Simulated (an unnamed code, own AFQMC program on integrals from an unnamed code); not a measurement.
**CH2N (doublet): AFQMC on the coupled-cluster ladder at distance H1–H2 along a hydrogen transfer = 0.745 Å, cc-pVTZ**

Aim: compute CH2N (doublet) with auxiliary-field quantum Monte Carlo on the same integrals as coupled cluster, and set the energies side by side.

Computed with the unnamed code, Gaussian basis, and an in-house AFQMC program on its integrals; all values are calculated. Level: cc-pVTZ, frozen cores.

Plan: PBE (unrestricted); CCSD(T) on UHF; r2SCAN (unrestricted); PBE0 (unrestricted); B3LYP (unrestricted); wB97M-V (unrestricted); B2PLYP (unrestricted); CCSDT(Q) on UHF; Phaseless AFQMC, CISD trial on UHF; Phaseless AFQMC, single-determinant trial on UHF.

## (1) What is computed

The geometry derives from fragments relaxed apart (PBE0/def2-TZVP) and kept rigid, so it is no stationary point. A hydrogen atom is moved between rigid fragments.

4 atoms, charge 0, spin multiplicity 2.

Atoms are counted from 1 here; the program's logs count them from 0.

Bond lengths: H1–H2 0.745 Å, H2–C4 1.358 Å, N3–C4 1.160 Å. Angles: H1–H2–C4 180.0°, H2–C4–N3 180.0°.

Geometry (Å):

```xyz
4

H     0.0000    0.0000   -1.5278
H     0.0000    0.0000   -0.7828
N     0.0000    0.0000    1.7353
C     0.0000    0.0000    0.5752
```

## (2) PBE (unrestricted)

Input file in.yaml:

```yaml
crystal:
  periodic: [false, false, false]
  atoms:
    - {symbol: H, position_ang: [0.000000, 0.000000, -1.527771]}
    - {symbol: H, position_ang: [0.000000, 0.000000, -0.782771]}
    - {symbol: N, position_ang: [0.000000, 0.000000, 1.735313]}
    - {symbol: C, position_ang: [0.000000, 0.000000, 0.575229]}
basis:
  gaussian: {orbitals: cc-pVTZ}
magnetization: {spin_polarized: true, initial_magnetization: 1}
hamiltonian: {xc: {name: PBE}}
output: {orbitals: {seedname: orbitals}}
```

Command:

```console
> dft run in.yaml --threads 1 --pin off --events-out ev --progress --plain --max-ram 5632MiB --backend cpu
```

Output:

```text
Functional definition: PBE
  name "PBE"
  cite "Perdew, Burke & Ernzerhof, Phys. Rev. Lett. 77, 3865 (1996) doi:10.1103/PhysRevLett.77.3865"
  parent pbe
  parameter kappa = 0.804
  parameter beta = 0.06672455060314922
  exchange = pbe_x(kappa = kappa, mu = beta*pi^2/3)
  correlation = pbe_c(beta = beta)
459 factors; their error is unknown
mean field evaluation 1: about -2547.9497 eV, gradient 3.4e1 eV
mean field evaluation 2: about -2510.1886 eV, gradient 8.4e1 eV
mean field evaluation 4: about -2552.2550 eV, gradient 7.4e0 eV
mean field evaluation 8: about -2552.6203 eV, gradient 7.3e-2 eV
mean field evaluation 16: about -2552.6109 eV, gradient 4.0e-5 eV
mean field -2552.61090090 eV, -93.8067203862 hartree, gradient 4.0e-5 eV, S^2 0.757055; 0 other end points of the search recorded, 0 dependent functions left out
reference -2552.61092868 eV, -93.8067214071 hartree; 8, 7 occupied and 80, 81 virtual orbitals, 459 factors
Total energy: -2552.61092868 eV, -93.8067214071 hartree
```

It took 0.88 s on 1 thread of AMD EPYC 7R13 (Zen 3), shared host; peak memory 0.73 GiB.

From the report: ⟨S²⟩ of the determinant 0.757 (pure doublet: 0.75).

## (3) CCSD(T) on UHF

in.yaml, as its differences from that of step 2:

```diff
@@ -10,3 +10,2 @@
 magnetization: {spin_polarized: true, initial_magnetization: 1}
-hamiltonian: {xc: {name: PBE}}
-output: {orbitals: {seedname: orbitals}}
+correlation: {method: ccsd_t, electrons: outside_noble_gas, hamiltonian_folder: ham}
```

Command:

```console
> dft run in.yaml --threads 1 --pin off --events-out ev --progress --plain --max-ram 16896MiB --backend cuda --devices 0, --max-vram 18GiB
```

Output, shortened:

```text
Functional definition: HF
  name "HF"
  cite "Fock, Z. Phys. 61, 126 (1930) doi:10.1007/BF01340294"
  parent pbe
[...]
501 factors; integrals over basis functions are off by at most 1.3e-3 eV
[...]
mean field -2540.08636970 eV, -93.3464523543 hartree, gradient 3.8e-6 eV, S^2 1.062780; 5 other end points of the search recorded, 0 dependent functions left out
determinant -2540.08636970 eV, -93.3464523543 hartree, with singles and doubles -2549.96940056 eV, -93.7096470391 hartree
determinant -2537.64082825 eV, -93.2565803635 hartree, with singles and doubles -2546.96480138 eV, -93.5992300558 hartree
2 core orbitals not correlated: weight in the atoms' cores, before any rotation towards them, 1.000 or more for the frozen orbitals, at most 0.000 for the correlated occupied ones
reference -2540.08636970 eV, -93.3464523543 hartree; 6, 5 occupied and 80, 81 virtual orbitals, 501 factors
second order -8.95648770 eV of doubles, -0.00000000 eV of singles
cycle   1  -9.78169655 eV  change   -6.7e-1 eV  update   2.5e-2
[...]
cycle  12  -9.83146167 eV  change    8.0e-6 eV  update   3.0e-6
perturbative correction -0.51564579 eV, -0.0189496333 hartree
Total energy: -2550.43347717 eV, -93.7267015401 hartree
```

Run time: 2.3 s. Hardware: 1 × NVIDIA H100 80GB HBM3 with 1 thread of AMD EPYC 7R13 (Zen 3), shared host; peak host memory 0.83 GiB.

From the report: ⟨S²⟩ of the determinant 1.063 (pure doublet: 0.75); correlation -10.3471 eV; T1 0.059; largest double amplitude 0.09.

This run also writes the integrals to the folder ham.

## (4) r2SCAN (unrestricted)

in.yaml, as its differences from that of step 3:

```diff
@@ -10,2 +10,2 @@
 magnetization: {spin_polarized: true, initial_magnetization: 1}
-correlation: {method: ccsd_t, electrons: outside_noble_gas, hamiltonian_folder: ham}
+hamiltonian: {xc: {name: r2SCAN}}
```

Command:

```console
> dft run in.yaml --threads 1 --pin off --events-out ev --progress --plain --max-ram 5632MiB --backend cpu
```

Output:

```text
Functional definition: r2SCAN
  name "r2SCAN"
  cite "Furness, Kaplan, Ning, Perdew & Sun, J. Phys. Chem. Lett. 11, 8208 (2020) doi:10.1021/acs.jpclett.0c02405"
  cite "Furness, Kaplan, Ning, Perdew & Sun, J. Phys. Chem. Lett. 11, 9248 (2020) doi:10.1021/acs.jpclett.0c03077"
  parent r2scan
  parameter k0 = 0.174
  parameter k1 = 0.065
  parameter a1 = 4.9479
  exchange = r2scan_x(k0 = k0, k1 = k1, a1 = a1)
  correlation = r2scan_c
459 factors; their error is unknown
mean field evaluation 1: about -2550.2560 eV, gradient 3.1e1 eV
mean field evaluation 2: about -2520.0726 eV, gradient 7.8e1 eV
mean field evaluation 4: about -2554.0554 eV, gradient 4.8e0 eV
mean field evaluation 8: about -2554.2263 eV, gradient 2.0e-1 eV
mean field evaluation 16: about -2554.2188 eV, gradient 7.4e-5 eV
mean field -2554.21876415 eV, -93.8658082709 hartree, gradient 9.0e-5 eV, S^2 0.767601; 0 other end points of the search recorded, 0 dependent functions left out
reference -2554.21877247 eV, -93.8658085768 hartree; 8, 7 occupied and 80, 81 virtual orbitals, 459 factors
Total energy: -2554.21877247 eV, -93.8658085768 hartree
```

Run time: 1.7 s. Hardware: 1 thread of AMD EPYC 7R13 (Zen 3), shared host; peak memory 0.73 GiB.

From the report: ⟨S²⟩ of the determinant 0.768 (pure doublet: 0.75).

## (5) PBE0 (unrestricted)

in.yaml, as its differences from that of step 4:

```diff
@@ -10,2 +10,3 @@
 magnetization: {spin_polarized: true, initial_magnetization: 1}
-hamiltonian: {xc: {name: r2SCAN}}
+hamiltonian: {xc: {name: PBE0}}
+output: {orbitals: {seedname: orbitals}}
```

Same command.

Output:

```text
Functional definition: PBE0
  name "PBE0"
  cite "Adamo & Barone, J. Chem. Phys. 110, 6158 (1999) doi:10.1063/1.478522"
  cite "Perdew, Burke & Ernzerhof, Phys. Rev. Lett. 77, 3865 (1996) doi:10.1103/PhysRevLett.77.3865"
  parent pbe
  parameter a = 0.25
  parameter kappa = 0.804
  parameter beta = 0.06672455060314922
  exchange = (1 - a)*pbe_x(kappa = kappa, mu = beta*pi^2/3) + a*exact_x
  correlation = pbe_c(beta = beta)
471 factors; their error is unknown
mean field evaluation 1: about -2549.1753 eV, gradient 2.8e1 eV
mean field evaluation 2: about -2533.4305 eV, gradient 6.2e1 eV
mean field evaluation 4: about -2552.3659 eV, gradient 2.6e0 eV
mean field evaluation 8: about -2552.4189 eV, gradient 1.3e-1 eV
mean field evaluation 16: about -2552.4194 eV, gradient 2.4e-5 eV
mean field -2552.41944860 eV, -93.7996846442 hartree, gradient 2.4e-5 eV, S^2 0.766250; 0 other end points of the search recorded, 0 dependent functions left out
reference -2552.41946956 eV, -93.7996854142 hartree; 8, 7 occupied and 80, 81 virtual orbitals, 471 factors
Total energy: -2552.41946956 eV, -93.7996854142 hartree
```

It took 0.88 s on 1 thread of AMD EPYC 7R13 (Zen 3), shared host; peak memory 0.73 GiB.

From the report: ⟨S²⟩ of the determinant 0.766 (pure doublet: 0.75).

## (6) B3LYP (unrestricted)

in.yaml, as its differences from that of step 5:

```diff
@@ -10,3 +10,2 @@
 magnetization: {spin_polarized: true, initial_magnetization: 1}
-hamiltonian: {xc: {name: PBE0}}
-output: {orbitals: {seedname: orbitals}}
+hamiltonian: {xc: {name: B3LYP}}
```

The command is unchanged.

Output, shortened:

```text
Functional definition: B3LYP
  name "B3LYP"
  cite "Stephens, Devlin, Chabalowski & Frisch, J. Phys. Chem. 98, 11623 (1994) doi:10.1021/j100096a001"
  cite "Becke, Phys. Rev. A 38, 3098 (1988) doi:10.1103/PhysRevA.38.3098"
  cite "Lee, Yang & Parr, Phys. Rev. B 37, 785 (1988) doi:10.1103/PhysRevB.37.785"
  cite "Vosko, Wilk & Nusair, Can. J. Phys. 58, 1200 (1980) doi:10.1139/p80-159"
[...]
459 factors; their error is unknown
[...]
mean field -2555.80384542 eV, -93.9240589332 hartree, gradient 1.6e-5 eV, S^2 0.761936; 0 other end points of the search recorded, 0 dependent functions left out
reference -2555.80403274 eV, -93.9240658170 hartree; 8, 7 occupied and 80, 81 virtual orbitals, 459 factors
Total energy: -2555.80403274 eV, -93.9240658170 hartree
```

Wall time 0.97 s (1 thread of AMD EPYC 7R13 (Zen 3), shared host); peak memory 0.73 GiB.

From the report: ⟨S²⟩ of the determinant 0.762 (pure doublet: 0.75).

## (7) wB97M-V (unrestricted)

in.yaml, as its differences from that of step 6:

```diff
@@ -10,2 +10,3 @@
 magnetization: {spin_polarized: true, initial_magnetization: 1}
-hamiltonian: {xc: {name: B3LYP}}
+hamiltonian: {xc: {name: wB97M-V}}
+output: {orbitals: {seedname: orbitals}}
```

The command is unchanged.

Output, shortened:

```text
Functional definition: wB97M-V
  name "wB97M-V"
  cite "Mardirossian & Head-Gordon, J. Chem. Phys. 144, 214110 (2016) doi:10.1063/1.4952647"
  cite "Becke, J. Chem. Phys. 107, 8554 (1997) doi:10.1063/1.475007"
  cite "Vydrov & Van Voorhis, J. Chem. Phys. 133, 244103 (2010) doi:10.1063/1.3521275"
  # Of w^i u^j: cxij and so on, Table III.
[...]
  gx(w, u) = 1 - cx + cx01*u + cx10*w
  gss(w, u) = css00 + css04*u^4 + css10*w + css20*w^2 + css43*w^4*u^3
  gos(w, u) = cos00 + cos10*w + (cos20 + cos21*u)*w^2 + (cos60 + cos61*u)*w^6
[...]
      + integral(e_c_pw_mod_opposite_spin*gos(b97_w_opposite, b97_u_opposite)) + vv10(b, c)
459 factors; their error is unknown
108 factors; integrals over basis functions are off by at most 5.2e-5 eV
[...]
mean field -2554.46413827 eV, -93.8748256035 hartree, gradient 5.5e-5 eV, S^2 0.760704; 0 other end points of the search recorded, 0 dependent functions left out
reference -2554.46416644 eV, -93.8748266388 hartree; 8, 7 occupied and 80, 81 virtual orbitals, 459 factors
Total energy: -2554.46416644 eV, -93.8748266388 hartree
```

Wall time 2.8 s (1 thread of AMD EPYC 7R13 (Zen 3), shared host); peak memory 0.73 GiB.

From the report: ⟨S²⟩ of the determinant 0.761 (pure doublet: 0.75).

## (8) B2PLYP (unrestricted)

in.yaml, as its differences from that of step 7:

```diff
@@ -10,3 +10,3 @@
 magnetization: {spin_polarized: true, initial_magnetization: 1}
-hamiltonian: {xc: {name: wB97M-V}}
-output: {orbitals: {seedname: orbitals}}
+hamiltonian: {xc: {name: B2PLYP}}
+correlation: {electrons: outside_noble_gas}
```

Launched as before.

Output, shortened:

```text
Functional definition: B2PLYP
  name "B2PLYP"
  cite "Grimme, J. Chem. Phys. 124, 034108 (2006) doi:10.1063/1.2148954"
  cite "Becke, Phys. Rev. A 38, 3098 (1988) doi:10.1103/PhysRevA.38.3098"
  cite "Lee, Yang & Parr, Phys. Rev. B 37, 785 (1988) doi:10.1103/PhysRevB.37.785"
[...]
501 factors; integrals over basis functions are off by at most 1.3e-3 eV
[...]
mean field -2550.31205928 eV, -93.7222395148 hartree, gradient 2.7e-6 eV, S^2 0.790538; 0 other end points of the search recorded, 0 dependent functions left out
2 core orbitals not correlated: weight in the atoms' cores, before any rotation towards them, 1.000 or more for the frozen orbitals, at most 0.000 for the correlated occupied ones
reference -2550.31217690 eV, -93.7222438372 hartree; 6, 5 occupied and 80, 81 virtual orbitals, 501 factors
second order -12.27425962 eV of doubles, -0.00000000 eV of singles
Total energy: -2553.62622699 eV, -93.8440329320 hartree
```

Wall time 1.2 s (1 thread of AMD EPYC 7R13 (Zen 3), shared host); peak memory 0.73 GiB.

From the report: ⟨S²⟩ of the determinant 0.791 (pure doublet: 0.75).

## (9) CCSDT(Q) on UHF

in.yaml, as its differences from that of step 8:

```diff
@@ -10,3 +10,2 @@
 magnetization: {spin_polarized: true, initial_magnetization: 1}
-hamiltonian: {xc: {name: B2PLYP}}
-correlation: {electrons: outside_noble_gas}
+correlation: {method: ccsdt_q, electrons: outside_noble_gas}
```

Command:

```console
> dft run in.yaml --threads 1 --pin off --events-out ev --progress --plain --max-ram 16896MiB --backend cuda --devices 0, --max-vram 18GiB
```

Output, shortened:

```text
Functional definition: HF
  name "HF"
  cite "Fock, Z. Phys. 61, 126 (1930) doi:10.1007/BF01340294"
  parent pbe
[...]
1023 factors; integrals over basis functions are off by at most 2.4e-7 eV
[...]
mean field -2540.08638647 eV, -93.3464529704 hartree, gradient 3.9e-6 eV, S^2 1.062780; 5 other end points of the search recorded, 0 dependent functions left out
determinant -2540.08638647 eV, -93.3464529704 hartree, with singles and doubles -2549.96943465 eV, -93.7096482920 hartree
determinant -2537.64083896 eV, -93.2565807572 hartree, with singles and doubles -2546.96483788 eV, -93.5992313974 hartree
2 core orbitals not correlated: weight in the atoms' cores, before any rotation towards them, 1.000 or more for the frozen orbitals, at most 0.000 for the correlated occupied ones
reference -2540.08638647 eV, -93.3464529704 hartree; 6, 5 occupied and 80, 81 virtual orbitals, 1023 factors
second order -8.95650593 eV of doubles, -0.00000000 eV of singles
cycle   1  -8.99919564 eV  change   -4.3e-2 eV  update   1.2e-1
[...]
cycle  22  -10.38099685 eV  change   -2.6e-7 eV  update   1.6e-7
perturbative correction -0.05201294 eV, -0.0019114403 hartree
Total energy: -2550.51939626 eV, -93.7298590083 hartree
```

Run time: 13 s. Hardware: 1 × NVIDIA H100 80GB HBM3 with 1 thread of AMD EPYC 7R13 (Zen 3), shared host; peak host memory 1.1 GiB.

From the report: ⟨S²⟩ of the determinant 1.063 (pure doublet: 0.75); correlation -10.4330 eV; T1 0.064; largest double amplitude 0.10.

## (10) Phaseless AFQMC, CISD trial on UHF

It reads the integrals that the CCSD(T) run on this determinant wrote.

Command:

```console
> afqmc ham --method phaseless --trial cisd --walkers 1600 --populations 20 --least-time 60 --time-step 0.005 --steps-per-block 50 --equilibration-blocks 28 --max-blocks 4000 --target-error 0.0002 --factor-cut 1e-05 --start spin_pure --seed 2416 --release-times 0.24,0.51,0.99,1.62,2.4 --release-step 0.03 --release-every 3 --taylor-order 6
```

Output:

```text
orbitals 86  electrons 6 5  factors 501 of 501
reference energy -93.34645235 Eh
CCSD correlation -0.36129953 Eh in 16 cycles, weight of the determinant in the CISD state 0.8049
energy of the start -93.680159 Eh
 block  time / (1/Eh)  mean weight  energy / Eh
     1     0.250  1.0000  -93.696751
     2     0.500  1.0004  -93.708120
     3     0.750  0.9991  -93.715148
     4     1.000  1.0002  -93.717804
     5     1.250  1.0001  -93.721610
     6     1.500  0.9994  -93.722050
     7     1.750  0.9991  -93.724590
     8     2.000  0.9996  -93.725678
     9     2.250  1.0006  -93.727192
    10     2.500  1.0001  -93.724344
    17     4.250  1.0000  -93.726987
    25     6.250  0.9994  -93.726247
    33     8.250  1.0000  -93.727849
    41    10.250  1.0006  -93.732177
    49    12.250  1.0003  -93.726085
    57    14.250  0.9999  -93.730648
    65    16.250  0.9994  -93.735598
    73    18.250  0.9997  -93.726379
    81    20.250  1.0001  -93.728030
    89    22.250  1.0009  -93.726906
    97    24.250  0.9996  -93.727729
   105    26.250  1.0011  -93.730066
   113    28.250  0.9991  -93.727407
   121    30.250  0.9998  -93.728663
   129    32.250  1.0000  -93.728458
   137    34.250  1.0003  -93.726456
   145    36.250  1.0002  -93.727548
   153    38.250  1.0010  -93.727533
   161    40.250  1.0000  -93.728567
   169    42.250  0.9997  -93.729273
   177    44.250  1.0006  -93.729120
   185    46.250  1.0002  -93.725008
   193    48.250  1.0005  -93.726168
   201    50.250  0.9999  -93.728427
   209    52.250  1.0001  -93.728610
   217    54.250  1.0001  -93.727423
   225    56.250  1.0003  -93.729253
   233    58.250  0.9997  -93.738382
   241    60.250  1.0011  -93.734476
   249    62.250  1.0002  -93.726143
   257    64.250  1.0001  -93.725424
   265    66.250  0.9991  -93.728810
   273    68.250  0.9994  -93.729046
   281    70.250  0.9999  -93.730849
   289    72.250  0.9998  -93.727772
   297    74.250  1.0000  -93.728933
   305    76.250  1.0000  -93.725311
   313    78.250  0.9995  -93.725282
   321    80.250  0.9999  -93.731505
   329    82.250  1.0007  -93.724395
   337    84.250  0.9997  -93.731332
error from the spread of 20 populations
released: time / (1/Eh)  energy / Eh  error  mean overlap
  0.24  -93.729257  0.000224  0.9962
  0.51  -93.729525  0.000203  0.9935
  0.99  -93.729495  0.000223  0.9905
  1.62  -93.729763  0.000268  0.9872
  2.40  -93.730478  0.000339  0.9698
energy -93.728725 +/- 0.000255 Eh
```

Hardware: 1 × NVIDIA H100 80GB HBM3 with 2 threads of AMD EPYC 7R13 (Zen 3), shared host.

Energy -2550.4885 ± 0.0069 eV. Caveats: constraint bias not in the error.

## (11) Phaseless AFQMC, single-determinant trial on UHF

It reads the integrals that the CCSD(T) run on this determinant wrote.

Command:

```console
> afqmc ham --method phaseless --trial hf --walkers 1600 --populations 20 --least-time 40 --time-step 0.005 --steps-per-block 20 --equilibration-blocks 112 --max-blocks 4000 --target-error 0.001 --factor-cut 1e-05 --start spin_pure --seed 5436 --taylor-order 6
```

Output:

```text
orbitals 86  electrons 6 5  factors 501 of 501
reference energy -93.34645235 Eh
CCSD correlation -0.36129953 Eh in 16 cycles, weight of the determinant in the CISD state 0.8049
energy of the start -93.358499 Eh
 block  time / (1/Eh)  mean weight  energy / Eh
     1     0.100  1.0029  -93.466932
     2     0.200  1.0025  -93.537089
     3     0.300  1.0033  -93.586461
     4     0.400  1.0021  -93.615018
     5     0.500  1.0026  -93.638088
     6     0.600  1.0014  -93.656042
     7     0.700  1.0015  -93.669823
     8     0.800  1.0006  -93.683711
     9     0.900  1.0011  -93.688852
    10     1.000  1.0008  -93.697653
    13     1.300  1.0010  -93.704150
    25     2.500  1.0001  -93.730032
    37     3.700  1.0003  -93.714877
    49     4.900  0.9998  -93.724774
    61     6.100  0.9999  -93.734340
    73     7.300  1.0000  -93.732104
    85     8.500  0.9999  -93.713289
    97     9.700  0.9989  -93.718356
   109    10.900  1.0001  -93.734373
   121    12.100  1.0001  -93.725508
   133    13.300  0.9993  -93.727252
   145    14.500  0.9996  -93.710417
   157    15.700  0.9993  -93.731200
   169    16.900  1.0005  -93.730776
   181    18.100  0.9992  -93.721753
   193    19.300  0.9991  -93.722945
   205    20.500  1.0000  -93.727242
   217    21.700  1.0002  -93.721075
   229    22.900  1.0000  -93.726587
   241    24.100  1.0005  -93.738003
   253    25.300  1.0003  -93.736033
   265    26.500  1.0011  -93.753564
   277    27.700  1.0000  -93.717161
   289    28.900  0.9995  -93.731027
   301    30.100  1.0007  -93.738159
   313    31.300  0.9999  -93.735519
   325    32.500  0.9989  -93.730158
   337    33.700  0.9991  -93.722429
   349    34.900  1.0001  -93.739241
   361    36.100  1.0005  -93.728817
   373    37.300  0.9995  -93.732635
   385    38.500  1.0007  -93.721928
   397    39.700  0.9991  -93.726511
   409    40.900  1.0001  -93.717943
   421    42.100  0.9996  -93.712842
   433    43.300  1.0000  -93.729164
   445    44.500  0.9995  -93.720984
   457    45.700  1.0011  -93.717099
   469    46.900  0.9997  -93.726732
   481    48.100  0.9998  -93.725232
   493    49.300  1.0006  -93.738672
error from the spread of 20 populations
energy -93.729406 +/- 0.000996 Eh
```

Energy -2550.5071 ± 0.0271 eV. Caveats: constraint bias not in the error.

## (12) AFQMC on the ladder

On the UHF determinant, counted from CCSDT(Q) (a yardstick, not exact):

```
                                                              level  energy (eV)  from CCSDT(Q) (meV)  statistical error (meV)
                                                                 HF   -2540.0864             +10433.0                                
                                                                MP2   -2549.0429              +1476.5                                
                                                               CCSD   -2549.9178               +601.6                                
                                                            CCSD(T)   -2550.4335                +85.9                                
                                                           CCSDT(Q)   -2550.5194                  0.0                                
              Phaseless AFQMC, CISD trial, step 0.005, 1600 walkers   -2550.4885                +30.9                      6.9
Phaseless AFQMC, single-determinant trial, step 0.005, 1600 walkers   -2550.5071                +12.3                     27.1
```

The functionals' totals stand on their own zeros and serve differences with other points: PBE -2552.611 eV; r2SCAN -2554.219 eV; PBE0 -2552.419 eV; B3LYP -2555.804 eV; wB97M-V -2554.464 eV; B2PLYP -2553.626 eV.

## (13) Results

| quantity | value |
| --- | --- |
| CCSD(T) on UHF from CCSDT(Q) | +85.9 meV |
| Phaseless AFQMC, CISD trial on UHF from CCSDT(Q) | +30.9 ± 6.9 meV |
| Phaseless AFQMC, single-determinant trial on UHF from CCSDT(Q) | +12.3 ± 27.1 meV |

**Reading.** On UHF the phaseless walk with the CISD trial lies +30.9 meV from CCSDT(Q), 4 times its error bar. Error bars are statistical and leave out the constraint, the time step and what remains of the start.
